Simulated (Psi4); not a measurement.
# CCl3F (SMILES FC(Cl)(Cl)Cl): TPSS/6-31G(d) (spherical functions)

What is the vertical singlet–triplet gap of CCl3F at TPSS/6-31G* (spherical functions)? 

The results are computed with Psi4 1.11.

**Measured values to compare with.**

NIST CCCBDB quotes, for the gas: dipole moment 0.45 D.

How close the calculation comes is told below.

**1. The system as given**

CCl3F: 5 atoms, total charge 0, spin state singlet. As SMILES, `FC(Cl)(Cl)Cl`. The shape is that of a PBE0-D4/def2-TZVP optimisation.

Bond lengths: F1–C2 1.333 Å, C2–Cl3 1.760 Å, C2–Cl4 1.760 Å, C2–Cl5 1.760 Å. Angles: F1–C2–Cl3 108.5°, F1–C2–Cl4 108.5°, F1–C2–Cl5 108.5°, Cl3–C2–Cl4 110.4°, Cl3–C2–Cl5 110.4°, Cl4–C2–Cl5 110.4°.

**2. Energy and forces at TPSS/6-31G(d) (spherical functions)**

ccl3f.json

```json
{
 "schema_name": "qcschema_input",
 "schema_version": 1,
 "molecule": {
  "schema_name": "qcschema_molecule",
  "schema_version": 2,
  "symbols": ["F", "C", "Cl", "Cl", "Cl"],
  "geometry": [1.72320346, -1.55095492, 1.28002489, 0.08441407, -0.07598589, 0.06272001, -2.61634472, 0.29783973, 1.967186, -0.71803924, -1.53914413, -2.81410456, 1.52674753, 2.86824521, -0.49584524],
  "molecular_charge": 0,
  "molecular_multiplicity": 1,
  "fix_symmetry": "c1"
 },
 "driver": "gradient",
 "model": {
  "method": "tpss",
  "basis": "6-31G*"
 },
 "keywords": {
  "puream": true,
  "e_convergence": 1e-09,
  "d_convergence": 1e-08,
  "scf_type": "pk",
  "dft_radial_points": 99,
  "dft_spherical_points": 590,
  "scf_properties": ["QUADRUPOLE", "MULLIKEN_CHARGES", "MAYER_INDICES"]
 }
}
```

Run with:

```
$ psi4 --qcschema ccl3f.json -n 1 --memory 2200MB
```

stdout (excerpt; [...] marks lines left out):

```text
[...]
  Running in c1 symmetry.
[...]
  Nuclear repulsion =  368.460948696479875
[...]
  Multiplicity = 1
[...]
  Nalpha       = 33
  Nbeta        = 33
[...]
    Number of basis functions: 82
[...]
   @RKS iter   1: -1518.48930645322775    1.52809e-01   3.65443e-03 ADIIS/DIIS
[...]
   @RKS iter  10: -1518.52966796697433   -1.56888e-11   3.27718e-09 DIIS
[...]
    Orbital Energies [Eh]
    ---------------------
    Doubly Occupied:
       1A   -101.018507     2A   -101.018503     3A   -101.018479
       4A    -24.481298     5A    -10.255242     6A     -9.273620
       7A     -9.273617     8A     -9.273555     9A     -7.055687
      10A     -7.055661    11A     -7.055658    12A     -7.042730
      13A     -7.042726    14A     -7.042713    15A     -7.042622
      16A     -7.042617    17A     -7.042615    18A     -1.208101
      19A     -0.890525    20A     -0.802801    21A     -0.802798
      22A     -0.613419    23A     -0.515689    24A     -0.498959
      25A     -0.498958    26A     -0.382385    27A     -0.382384
      28A     -0.337950    29A     -0.327567    30A     -0.327566
      31A     -0.297749    32A     -0.297747    33A     -0.284611
[...]
  @RKS Final Energy: -1518.52966796697433
   => Energetics <=
    Nuclear Repulsion Energy =            368.4609486964798748
    One-Electron Energy =               -2830.3662957572464620
    Two-Electron Energy =                1044.1364867908546330
    DFT Exchange-Correlation Energy =    -100.7608076970626030
    Empirical Dispersion Energy =           0.0000000000000000
    VV10 Nonlocal Energy =                  0.0000000000000000
    Total Energy =                      -1518.5296679669743298
[...]
 Multipole Moments:
 ------------------------------------------------------------------------------------
     Multipole            Electronic (a.u.)      Nuclear  (a.u.)        Total (a.u.)
 ------------------------------------------------------------------------------------
 L = 1.  Multiply by 2.5417464519 to convert [e a0] to [Debye]
 Dipole X            :          0.3743604           -0.4077951           -0.0334348
 Dipole Y            :         -0.3369547            0.3670308            0.0300761
 Dipole Z            :          0.2781146           -0.3029148           -0.0248002
 Magnitude           :                                                    0.0513567
 L = 2.  Multiply by 1.3450342976 to convert [e a0^2] to [Debye ang]
 Quadrupole XX       :       -223.4109607          188.2501578          -35.1608029
 Quadrupole XY       :        -58.5758408           58.8433570            0.2675162
[...]
  Mulliken Charges: (a.u.)
   Center  Symbol    Alpha    Beta     Spin     Total
       1     F     4.60417  4.60417  0.00000 -0.20833
       2     C     3.00200  3.00200  0.00000 -0.00400
       3    CL     8.46461  8.46461  0.00000  0.07078
       4    CL     8.46461  8.46461  0.00000  0.07077
       5    CL     8.46461  8.46461  0.00000  0.07078
   Total alpha = 33.00000, Total beta = 33.00000, Total charge =  0.00000
  Mayer Bond Indices:
[...]
  -Total Gradient:
     Atom            X                  Y                   Z
    ------   -----------------  -----------------  -----------------
       1       -0.010846236752     0.009766095563    -0.008059140773
       2        0.002062670724    -0.001861045277     0.001542941414
       3        0.013762387061    -0.001322613470    -0.010832870900
       4        0.003551404307     0.008579352747     0.014922944701
       5       -0.008555705244    -0.015167132007     0.002440086481
[...]
```

The result, in JSON:

```text
{
 "driver": "gradient",
 "model": {
  "method": "tpss",
  "basis": "6-31G*"
 },
 "success": true,
 "return_result": [-0.01084623675178259, 0.009766095563059629, -0.008059140772608137, 0.002062670724186852, -0.0018610452769773078, 0.0015429414142421813, 0.013762387061230313, -0.001322613470151432, -0.010832870899804753, 0.0035514043071177975, 0.008579352746754573, 0.014922944701002971, -0.00855570524390814, -0.015167132006892625, 0.0024400864811091605],
 "properties": {
  "calcinfo_nbasis": 82,
  "calcinfo_nmo": 82,
  "calcinfo_nalpha": 33,
  "calcinfo_nbeta": 33,
  "calcinfo_natom": 5,
  "nuclear_repulsion_energy": 368.4609486964799,
  "return_energy": -1518.5296679669743,
  "return_gradient": [-0.01084623675178259, 0.009766095563059629, -0.008059140772608137, 0.002062670724186852, -0.0018610452769773078, 0.0015429414142421813, 0.013762387061230313, -0.001322613470151432, -0.010832870899804753, 0.0035514043071177975, 0.008579352746754573, 0.014922944701002971, -0.00855570524390814, -0.015167132006892625, 0.0024400864811091605],
  "scf_one_electron_energy": -2830.3662957572465,
  "scf_two_electron_energy": 1044.1364867908546,
  "scf_xc_energy": -100.7608076970626,
  "scf_dipole_moment": [-0.033434766037992336, 0.030076102523493686, -0.02480021752209982],
  "scf_total_energy": -1518.5296679669743,
  "scf_total_gradient": [-0.01084623675178259, 0.009766095563059629, -0.008059140772608137, 0.002062670724186852, -0.0018610452769773078, 0.0015429414142421813, 0.013762387061230313, -0.001322613470151432, -0.010832870899804753, 0.0035514043071177975, 0.008579352746754573, 0.014922944701002971, -0.00855570524390814, -0.015167132006892625, 0.0024400864811091605],
  "scf_iterations": 10
 }
}
```

Wall time 76 s (1 thread of Intel Xeon at 2.50GHz (Skylake/Cascade Lake), shared host); peak memory 0.93 GiB.

**3. The triplet**

job.inp

```
memory 2200 mb

molecule mol {
  0 3
  F      0.911880    -0.820730     0.677360
  C      0.044670    -0.040210     0.033190
  Cl    -1.384510     0.157610     1.040990
  Cl    -0.379970    -0.814480    -1.489160
  Cl     0.807920     1.517810    -0.262390
  symmetry c1
  no_reorient
  no_com
}

set globals {
  basis 6-31G*
  reference uks
  puream true
  e_convergence 1e-09
  d_convergence 1e-08
  scf_type pk
  dft_radial_points 99
  dft_spherical_points 590
  maxiter 100
}

energy_value, wavefunction = gradient("tpss", return_wfn=True)
```

Run with:

```
$ psi4 -i job.inp -o job.out -n 1
```

job.out (excerpt; [...] marks lines left out):

```text
[...]
  Running in c1 symmetry.
[...]
  Nuclear repulsion =  368.460948749158433
[...]
  Multiplicity = 3
[...]
  Nalpha       = 34
  Nbeta        = 32
[...]
    Number of basis functions: 82
[...]
   @UKS iter   1: -1518.28836844056400    3.53747e-01   3.57252e-03 DIIS/ADIIS
[...]
   @UKS iter  15: -1518.32885611248389    4.54747e-13   2.67268e-09 DIIS
[...]
   @S^2 Observed:                2.002736139E+00
[...]
  @UKS Final Energy: -1518.32885611248389
   => Energetics <=
    Nuclear Repulsion Energy =            368.4609487491584332
    One-Electron Energy =               -2829.9761544571374543
    Two-Electron Energy =                1043.9544305013505436
    DFT Exchange-Correlation Energy =    -100.7680809058554416
    Empirical Dispersion Energy =           0.0000000000000000
    VV10 Nonlocal Energy =                  0.0000000000000000
    Total Energy =                      -1518.3288561124838907
[...]
 Multipole Moments:
 ------------------------------------------------------------------------------------
     Multipole            Electronic (a.u.)      Nuclear  (a.u.)        Total (a.u.)
 ------------------------------------------------------------------------------------
 L = 1.  Multiply by 2.5417464519 to convert [e a0] to [Debye]
 Dipole X            :         14.7072557          -14.7145037           -0.0072480
 Dipole Y            :        -13.2369189           13.2434841            0.0065652
 Dipole Z            :         10.9250319          -10.9304405           -0.0054086
 Magnitude           :                                                    0.0111753
[...]
  -Total Gradient:
     Atom            X                  Y                   Z
    ------   -----------------  -----------------  -----------------
       1       -0.013194324933     0.011879029681    -0.009803028148
       2       -0.029193132490     0.026270201153    -0.021679339362
       3        0.064518061197    -0.006601890473    -0.049943234411
       4        0.017019881431     0.039380348629     0.069728338375
       5       -0.039177501132    -0.070932305566     0.011709579644
[...]
```

Wall time 2.3 min (1 thread of Intel Xeon at 2.50GHz (Skylake/Cascade Lake), shared host); peak memory 0.93 GiB.

**4. Outcome**

Level: TPSS/6-31G* (spherical functions).

| quantity | value |
| --- | --- |
| singlet: total energy | -1518.52967 Eh |
| singlet: dipole moment | 0.13 D |
| singlet: HOMO energy | -7.74 eV |
| singlet: LUMO energy | -2.10 eV |
| singlet: HOMO–LUMO gap | 5.64 eV |
| singlet: largest force on an atom | 0.904 eV/Å |
| triplet: total energy | -1518.32886 Eh |
| triplet: dipole moment | 0.03 D |
| triplet: HOMO energy (highest over α and β) | -2.34 eV |
| triplet: ⟨S²⟩ | 2.003 |
| triplet: largest force on an atom | 4.210 eV/Å |
| vertical energy of the triplet above the singlet | 5.464 eV |

In words: At this shape the triplet lies 5.46 eV (527 kJ/mol) above the singlet. The largest force (singlet) is 0.90 eV/Å: the shape isn't a stationary point for this species at this level. At TPSS/6-31G*: Experiment gives 0.45 D for the dipole moment (NIST CCCBDB), so the computed value is 0.32 D (71 %) too low.
